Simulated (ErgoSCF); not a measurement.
# C2H5N (N-methylmethanimine) at UOLYP/6-31++G(d,p) (spherical functions)

We compute a single-point energy of C2H5N (N-methylmethanimine). 

The calculation is run with ErgoSCF 3.8.

5 further runs of the same task are left out: 3 that didn't finish, 2 set aside as unsound or not needed.

**Experimental background.**

NIST CCCBDB quotes, for the gas: dipole moment 1.53 D.

The results are compared with them further down.

### Step 1. The structure to begin with

C2H5N: 8 atoms, total charge 0, spin state singlet. SMILES: `C=NC`. Geometry: relaxed at PBE0-D4/def2-TZVP.

Bond lengths: C1–N2 1.257 Å, N2–C3 1.439 Å, C1–H4 1.100 Å, C1–H5 1.090 Å, C3–H6 1.100 Å, C3–H7 1.093 Å, C3–H8 1.093 Å. Angles: C1–N2–C3 117.9°, N2–C1–H4 123.2°, N2–C1–H5 119.4°, N2–C3–H6 113.7°, N2–C3–H7 109.0°, N2–C3–H8 109.1°, H4–C1–H5 117.3°, H6–C3–H7 109.1°, H6–C3–H8 109.1°, H7–C3–H8 106.7°.

### Step 2. A single-point energy at UOLYP/6-31++G(d,p) (spherical functions)

input.ego

```
set_nthreads("env")
scf.force_unrestricted = 1
tmpdir = "."
scf.starting_guess_disturbance = 0.1
spin_polarization = 0
basis = "6-31++Gss"
XC.type = "Turbo"
scf.max_number_of_iterations = 150
scf.output_mulliken_pop = 1
molecule_inline
C  -1.34227247 1.41464898 -1.49156083
N  0.84281785 0.59224017 -1.05522307
C  1.17862218 -1.06580553 1.07355341
H  -2.99559385 0.93012320 -0.32862337
H  -1.64897502 2.67169479 -3.09329269
H  -0.57239804 -1.43468007 2.13104415
H  1.95813421 -2.86123433 0.41196030
H  2.57966513 -0.24679823 2.35214211
EOF
run "OLYP"
```

Command:

```sh
ergo input.ego
```

Log:

```text
[...]
INDF Weighted mixed functional:
[...]
INSC Energy   1 =        -41.69176529750
[...]
INDE PURIFICATION CONVERGED after 42 iterations
[...]
INDE PURIFICATION CONVERGED after 45 iterations
[...]
INDE PURIFICATION CONVERGED after 30 iterations
[...]
INDE E(LUMO) - E(HOMO) <=          0.21052311626 =          5.72862585751 eV
[...]
INSC Energy  16 =       -133.90020575297  ( diff     -0.000000000002331 )
[...]
RESC CONVERGED after  16 iterations.
RESC FINAL ENERGY:       -133.90020575297
RESC FINAL <S2> =          0.00000000000
[...]
INSC SCF: dipole_moment_x [atomic units] =      -0.45234697
INSC SCF: dipole_moment_y [atomic units] =      -0.14910209
INSC SCF: dipole_moment_z [atomic units] =       0.33839498
[...]
```

It took 17 s on 1 thread of Intel Xeon Platinum 8488C (Sapphire Rapids), shared host; peak memory 0.26 GiB.

### Step 3. Summary of results

At UOLYP/6-31++G** (spherical functions):

```
     quantity          value
 total energy  -133.90021 Eh
dipole moment         1.49 D
```

Experiment gives 1.53 D for the dipole moment (NIST CCCBDB), so the computed value is 0.04 D (2.9 %) too low.
